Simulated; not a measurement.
**C2F2OS: one molecule under many settings**

How do the results and run time of C2F2OS respond when the settings are drawn wide?

Method: the settings change from run to run; program: unnamed code, Gaussian basis.

## Step 1: The relaxed structure

The structure was relaxed beforehand with PBE0-D4 in a triple-zeta def2 set.

SMILES `O=C1SC1(F)F`, 6 atoms, charge 0, spin multiplicity 1.

Atoms are counted from 1 here; the program's logs count them from 0.

Bond lengths: O1–C2 1.180 Å, C2–S3 1.769 Å, C2–C4 1.461 Å, S3–C4 1.817 Å, C4–F5 1.329 Å, C4–F6 1.329 Å. Angles: O1–C2–S3 143.2°, O1–C2–C4 149.1°, S3–C2–C4 67.7°, C2–S3–C4 48.1°, C2–C4–S3 64.2°, C2–C4–F5 120.8°, C2–C4–F6 120.8°, S3–C4–F5 118.0°, S3–C4–F6 118.0°, F5–C4–F6 109.0°.

As a file:

```xyz
6
charge 0, multiplicity 1
O     0.9295   -1.5862    0.8640
C     0.2446   -0.8389    0.2592
S    -1.1496   -0.7591   -0.8273
C    -0.0787    0.5325   -0.1285
F     0.7079    1.2082   -0.9598
F    -0.6116    1.3794    0.7463
```

## Step 2: wB97X-V/ANO-RCC-VTZP

Options: high accuracy, the search for lower states set to light.

File in.yaml:

```yaml
crystal:
  periodic: [false, false, false]
  atoms:
    - {symbol: O, position_ang: [0.929542, -1.586154, 0.863981]}
    - {symbol: C, position_ang: [0.244589, -0.838904, 0.259189]}
    - {symbol: S, position_ang: [-1.149631, -0.759069, -0.827267]}
    - {symbol: C, position_ang: [-0.078711, 0.532469, -0.128534]}
    - {symbol: F, position_ang: [0.707945, 1.208196, -0.959828]}
    - {symbol: F, position_ang: [-0.611634, 1.379362, 0.746259]}
basis:
  gaussian: {orbitals: ANO-RCC-VTZP}
hamiltonian: {xc: {name: wB97X-V}}
accuracy: high
scf: {lower_state_search: light}
output: {forces: true}
```

On the command line:

```bash
dft run in.yaml --threads 2 --pin off --events-out ev --progress --plain --max-ram 4352MiB
```

Output:

```text
Functional definition: wB97X-V
  name "wB97X-V"
  cite "Mardirossian & Head-Gordon, Phys. Chem. Chem. Phys. 16, 9904 (2014) doi:10.1039/C3CP54374A"
  cite "Becke, J. Chem. Phys. 107, 8554 (1997) doi:10.1063/1.475007"
  cite "Vydrov & Van Voorhis, J. Chem. Phys. 133, 244103 (2010) doi:10.1063/1.3521275"
  parameter omega = 0.3/bohr
  parameter cx = 0.167
  parameter cx1 = 0.603
  parameter cx2 = 1.194
  parameter css0 = 0.556
  parameter css1 = -0.257
  parameter cos0 = 1.219
  parameter cos1 = -1.850
  parameter b = 6.0
  parameter c = 0.01
  exchange = spin_sum(e_x_unif_sr(omega)*poly(b97_u_x, 1 - cx, cx1, cx2)) + cx*exact_x_sr(omega) + exact_x_lr(omega)
  correlation = spin_sum(e_c_pw_same_spin*poly(b97_u_same, css0, css1))
      + integral(e_c_pw_opposite_spin*poly(b97_u_opposite, cos0, cos1)) + vv10(b, c)
3473 factors; integrals over basis functions are off by at most 3.4e-9 eV
493 factors; integrals over basis functions are off by at most 1.2e-9 eV
mean field evaluation 1: about -20420.2231 eV, gradient 5.4e1 eV
mean field evaluation 2: about -20414.8398 eV, gradient 8.0e1 eV
mean field evaluation 4: about -20425.1080 eV, gradient 3.6e0 eV
mean field evaluation 8: about -20425.3499 eV, gradient 3.4e-1 eV
mean field evaluation 16: about -20425.3507 eV, gradient 8.7e-4 eV
mean field -20425.35069398 eV, -750.6177932037 hartree, gradient 5.0e-8 eV, S^2 0.000000; 0 other end points of the search recorded, 0 dependent functions left out
the calculation of the forces begins
reference -20425.35069373 eV, -750.6177931945 hartree; 27, 27 occupied and 157, 157 virtual orbitals, 3473 factors
Total energy: -20425.35069373 eV, -750.6177931945 hartree
Relativity: scalar
Atom 0 at     0.929542    -1.586154     0.863981 Å, force     0.070416    -0.058871     0.060472 eV/Å
Atom 1 at     0.244589    -0.838904     0.259189 Å, force    -0.055373    -0.187008    -0.024545 eV/Å
Atom 2 at    -1.149631    -0.759069    -0.827267 Å, force     0.099042     0.056721     0.071042 eV/Å
Atom 3 at    -0.078711     0.532469    -0.128534 Å, force    -0.189190    -0.099952    -0.135983 eV/Å
Atom 4 at     0.707945     1.208196    -0.959828 Å, force     0.187164     0.125070    -0.178766 eV/Å
Atom 5 at    -0.611634     1.379362     0.746259 Å, force    -0.112060     0.164041     0.207780 eV/Å
Dipole moment:    -0.252150     0.047217    -0.199791 e Å
```

Wall time 5.4 min (2 threads of Arm Neoverse V1, shared host); peak memory 1.4 GiB.

Largest force 0.287 eV/Å, dipole 1.56 D.

## Step 3: LC-wPBE/aug-cc-pVDZ

in.yaml: that of step 2 with these lines changed.

```diff
@@ -10,6 +10,4 @@
 basis:
-  gaussian: {orbitals: ANO-RCC-VTZP}
-hamiltonian: {xc: {name: wB97X-V}}
-accuracy: high
-scf: {lower_state_search: light}
+  gaussian: {orbitals: aug-cc-pVDZ}
+hamiltonian: {xc: {name: LC-wPBE}}
 output: {forces: true}
```

Launched as before.

Output:

```text
Functional definition: LC-wPBE
  name "LC-wPBE"
  cite "Vydrov & Scuseria, J. Chem. Phys. 125, 234109 (2006) doi:10.1063/1.2409292"
  cite "Heyd & Scuseria, J. Chem. Phys. 120, 7274 (2004) doi:10.1063/1.1668634"
  cite "Ernzerhof & Perdew, J. Chem. Phys. 109, 3313 (1998) doi:10.1063/1.476928"
  cite "Perdew, Burke & Ernzerhof, Phys. Rev. Lett. 77, 3865 (1996) doi:10.1103/PhysRevLett.77.3865"
  parent pbe
  parameter omega = 0.4/bohr
  exchange = pbe_x_sr(omega) + exact_x_lr(omega)
  correlation = pbe_c
1317 factors; their error is unknown
598 factors; integrals over basis functions are off by at most 1.9e-5 eV
mean field evaluation 1: about -20375.6956 eV, gradient 5.3e1 eV
mean field evaluation 2: about -20370.6965 eV, gradient 7.8e1 eV
mean field evaluation 4: about -20380.8191 eV, gradient 3.7e0 eV
mean field evaluation 8: about -20380.8482 eV, gradient 1.6e-1 eV
mean field evaluation 16: about -20380.7972 eV, gradient 4.3e-4 eV
mean field -20380.79717870 eV, -748.9804817167 hartree, gradient 1.6e-5 eV, S^2 0.000000; 0 other end points of the search recorded, 0 dependent functions left out
the calculation of the forces begins
reference -20380.79717871 eV, -748.9804817170 hartree; 27, 27 occupied and 115, 115 virtual orbitals, 1317 factors
Total energy: -20380.79717871 eV, -748.9804817170 hartree
Atom 0 at     0.929542    -1.586154     0.863981 Å, force     0.228811    -0.249608     0.202129 eV/Å
Atom 1 at     0.244589    -0.838904     0.259189 Å, force    -0.210883     0.022916    -0.165893 eV/Å
Atom 2 at    -1.149631    -0.759069    -0.827267 Å, force     0.119093     0.081614     0.084054 eV/Å
Atom 3 at    -0.078711     0.532469    -0.128534 Å, force    -0.239216    -0.329297    -0.151664 eV/Å
Atom 4 at     0.707945     1.208196    -0.959828 Å, force     0.300710     0.204733    -0.306877 eV/Å
Atom 5 at    -0.611634     1.379362     0.746259 Å, force    -0.198516     0.269642     0.338252 eV/Å
Dipole moment:    -0.242839     0.047429    -0.192610 e Å
```

Run time: 3.7 s. Hardware: 2 threads of Arm Neoverse V1, shared host.

Largest force 0.476 eV/Å, dipole 1.51 D.

## Step 4: B2PLYP/cc-pVDZ

Set apart from the defaults: unrestricted orbitals, atoms shaken by 0.08 Å, the search for lower states set to full.

File in.yaml:

```yaml
crystal:
  periodic: [false, false, false]
  atoms:
    - {symbol: O, position_ang: [0.965644, -1.535006, 0.800326]}
    - {symbol: C, position_ang: [0.396435, -0.928005, 0.272951]}
    - {symbol: S, position_ang: [-1.307835, -0.771279, -0.829723]}
    - {symbol: C, position_ang: [-0.053615, 0.585283, -0.135531]}
    - {symbol: F, position_ang: [0.600445, 1.286835, -1.090883]}
    - {symbol: F, position_ang: [-0.533210, 1.407933, 0.663643]}
basis:
  gaussian: {orbitals: cc-pVDZ}
magnetization: {spin_polarized: true, initial_magnetization: 0}
hamiltonian: {xc: {name: B2PLYP}}
scf: {lower_state_search: full}
output: {forces: true}
```

Same command.

Output:

```text
Functional definition: B2PLYP
  name "B2PLYP"
  cite "Grimme, J. Chem. Phys. 124, 034108 (2006) doi:10.1063/1.2148954"
  cite "Becke, Phys. Rev. A 38, 3098 (1988) doi:10.1103/PhysRevA.38.3098"
  cite "Lee, Yang & Parr, Phys. Rev. B 37, 785 (1988) doi:10.1103/PhysRevB.37.785"
  parameter a = 0.53
  parameter c = 0.27
  exchange = (1 - a)*b88_x + a*exact_x
  correlation = (1 - c)*lyp_c + c*(mp2_os + mp2_ss)
843 factors; integrals over basis functions are off by at most 7.3e-4 eV
mean field evaluation 1: about -20361.9582 eV, gradient 3.2e1 eV
mean field evaluation 2: about -20362.0962 eV, gradient 3.2e1 eV
mean field evaluation 4: about -20365.4984 eV, gradient 3.2e0 eV
mean field evaluation 8: about -20365.5574 eV, gradient 5.8e-1 eV
mean field evaluation 16: about -20365.5595 eV, gradient 3.6e-4 eV
mean field -20365.55950978 eV, -748.4205077122 hartree, gradient 3.7e-6 eV, S^2 0.000000; 0 other end points of the search recorded, 0 dependent functions left out
10 core orbitals not correlated: weight in the atoms' cores, before any rotation towards them, 1.000 or more for the frozen orbitals, at most 0.000 for the correlated occupied ones
reference -20365.55961357 eV, -748.4205115266 hartree; 17, 17 occupied and 61, 61 virtual orbitals, 843 factors
second order -30.88110280 eV of doubles, -0.00000000 eV of singles
the calculation of the forces begins
Total energy: -20373.89751132 eV, -748.7269236175 hartree
Atom 0 at     0.965644    -1.535006     0.800326 Å, force    20.962844   -22.749867    19.133958 eV/Å
Atom 1 at     0.396435    -0.928005     0.272951 Å, force   -22.149346    25.152154   -19.886715 eV/Å
Atom 2 at    -1.307835    -0.771279    -0.829723 Å, force     1.715679     0.631079     0.914098 eV/Å
Atom 3 at    -0.053615     0.585283    -0.135531 Å, force     0.724256    -5.201539    -3.782557 eV/Å
Atom 4 at     0.600445     1.286835    -1.090883 Å, force     0.417798    -0.563194    -0.021513 eV/Å
Atom 5 at    -0.533210     1.407933     0.663643 Å, force    -1.671231     2.731367     3.642729 eV/Å
Dipole moment:     0.245891    -0.020679     0.257537 e Å
```

It took 9.5 s on 2 threads of Arm Neoverse V1, shared host.

Largest force 38.971 eV/Å, dipole 1.71 D, ⟨S²⟩ 0.000.

## Step 5: BHLYP/aug-pcseg-2

Set apart from the defaults: atoms shaken by 0.03 Å, D3(BJ) with three-body dispersion.

File in.yaml:

```yaml
crystal:
  periodic: [false, false, false]
  atoms:
    - {symbol: O, position_ang: [0.944275, -1.559225, 0.931930]}
    - {symbol: C, position_ang: [0.208396, -0.807230, 0.301470]}
    - {symbol: S, position_ang: [-1.159348, -0.748563, -0.839479]}
    - {symbol: C, position_ang: [-0.150314, 0.512376, -0.143611]}
    - {symbol: F, position_ang: [0.707396, 1.182095, -0.912133]}
    - {symbol: F, position_ang: [-0.635272, 1.410567, 0.708636]}
basis:
  gaussian: {orbitals: aug-pcseg-2}
hamiltonian: {xc: {name: BHLYP}, dispersion: d3bjatm}
output: {forces: true}
```

Launched as before.

Output:

```text
Functional definition: BHLYP
  name "BHLYP"
  cite "Becke, J. Chem. Phys. 98, 1372 (1993) doi:10.1063/1.464304"
  cite "Becke, Phys. Rev. A 38, 3098 (1988) doi:10.1103/PhysRevA.38.3098"
  cite "Lee, Yang & Parr, Phys. Rev. B 37, 785 (1988) doi:10.1103/PhysRevB.37.785"
  parameter a = 0.5
  exchange = (1 - a)*b88_x + a*exact_x
  correlation = lyp_c
1482 factors; their error is unknown
mean field evaluation 1: about -20382.5997 eV, gradient 5.3e1 eV
mean field evaluation 2: about -20370.7614 eV, gradient 9.4e1 eV
mean field evaluation 4: about -20387.8064 eV, gradient 5.9e0 eV
mean field evaluation 8: about -20387.8748 eV, gradient 7.1e-2 eV
mean field evaluation 16: about -20388.0498 eV, gradient 3.5e-4 eV
mean field -20388.04975068 eV, -749.2470088212 hartree, gradient 5.3e-5 eV, S^2 0.000000; 0 other end points of the search recorded, 0 dependent functions left out
the calculation of the forces begins
reference -20388.04994527 eV, -749.2470159721 hartree; 27, 27 occupied and 253, 253 virtual orbitals, 1482 factors
Total energy: -20388.23417122 eV, -749.2537861510 hartree
Atom 0 at     0.944275    -1.559225     0.931930 Å, force    -2.982453     2.993223    -2.426690 eV/Å
Atom 1 at     0.208396    -0.807230     0.301470 Å, force     2.461592    -3.356630     2.010653 eV/Å
Atom 2 at    -1.159348    -0.748563    -0.839479 Å, force    -0.056746    -0.516022     0.134910 eV/Å
Atom 3 at    -0.150314     0.512376    -0.143611 Å, force     1.146329     1.593283     0.611233 eV/Å
Atom 4 at     0.707396     1.182095    -0.912133 Å, force    -0.154250    -0.307647    -0.295168 eV/Å
Atom 5 at    -0.635272     1.410567     0.708636 Å, force    -0.414472    -0.406206    -0.034938 eV/Å
Dipole moment:    -0.358805     0.004997    -0.268768 e Å
```

Wall time 12 s (2 threads of Arm Neoverse V1, shared host); peak memory 0.94 GiB.

Largest force 4.873 eV/Å, dipole 2.15 D.

## Step 6: PBE-QIDH/pcseg-2

This run has unrestricted orbitals, density fitting with cc-pVTZ-jkfit, high accuracy.

File in.yaml:

```yaml
crystal:
  periodic: [false, false, false]
  atoms:
    - {symbol: O, position_ang: [0.929542, -1.586154, 0.863981]}
    - {symbol: C, position_ang: [0.244589, -0.838904, 0.259189]}
    - {symbol: S, position_ang: [-1.149631, -0.759069, -0.827267]}
    - {symbol: C, position_ang: [-0.078711, 0.532469, -0.128534]}
    - {symbol: F, position_ang: [0.707945, 1.208196, -0.959828]}
    - {symbol: F, position_ang: [-0.611634, 1.379362, 0.746259]}
basis:
  gaussian: {orbitals: pcseg-2, fitting: {mean_field: cc-pVTZ-jkfit}}
magnetization: {spin_polarized: true, initial_magnetization: 0}
hamiltonian: {xc: {name: PBE-QIDH}}
accuracy: high
output: {forces: true}
```

The command is unchanged.

Output:

```text
Functional definition: PBE-QIDH
  name "PBE-QIDH"
  cite "Brémond, Sancho-García, Pérez-Jiménez & Adamo, J. Chem. Phys. 141, 031101 (2014) doi:10.1063/1.4890314"
  cite "Perdew, Burke & Ernzerhof, Phys. Rev. Lett. 77, 3865 (1996) doi:10.1103/PhysRevLett.77.3865"
  parameter a = 3^(-1/3)
  parameter c = 1/3
  exchange = (1 - a)*pbe_x + a*exact_x
  correlation = (1 - c)*pbe_c + c*(mp2_os + mp2_ss)
516 factors; integrals over basis functions are off by at most 9.1e-1 eV
mean field evaluation 1: about -20358.8956 eV, gradient 3.3e1 eV
mean field evaluation 2: about -20358.8955 eV, gradient 3.3e1 eV
mean field evaluation 4: about -20362.9419 eV, gradient 4.4e0 eV
mean field evaluation 8: about -20363.0438 eV, gradient 8.6e-2 eV
mean field evaluation 16: about -20363.0439 eV, gradient 8.0e-5 eV
mean field -20363.04391824 eV, -748.3280614286 hartree, gradient 8.0e-8 eV, S^2 0.000000; 0 other end points of the search recorded, 0 dependent functions left out
10 core orbitals not correlated: weight in the atoms' cores, before any rotation towards them, 1.000 or more for the frozen orbitals, at most 0.000 for the correlated occupied ones
reference -20363.04391909 eV, -748.3280614597 hartree; 17, 17 occupied and 157, 157 virtual orbitals, 516 factors
second order -36.07705989 eV of doubles, -0.00000000 eV of singles
the calculation of the forces begins
Total energy: -20375.06960572 eV, -748.7699972920 hartree
Atom 0 at     0.929542    -1.586154     0.863981 Å, force    -0.091235     0.109755    -0.081485 eV/Å
Atom 1 at     0.244589    -0.838904     0.259189 Å, force    -0.064037     0.037365    -0.053780 eV/Å
Atom 2 at    -1.149631    -0.759069    -0.827267 Å, force     0.261545     0.164342     0.185937 eV/Å
Atom 3 at    -0.078711     0.532469    -0.128534 Å, force    -0.046652     0.072477    -0.043007 eV/Å
Atom 4 at     0.707945     1.208196    -0.959828 Å, force    -0.218846    -0.167533     0.240733 eV/Å
Atom 5 at    -0.611634     1.379362     0.746259 Å, force     0.159225    -0.216406    -0.248398 eV/Å
Dipole moment:    -0.246346     0.039426    -0.194520 e Å
```

Run time: 44 s. Hardware: 2 threads of Arm Neoverse V1, shared host; peak memory 0.86 GiB.

Largest force 0.366 eV/Å, dipole 1.52 D, ⟨S²⟩ 0.000.

(Part 1 of 2 ends here.)
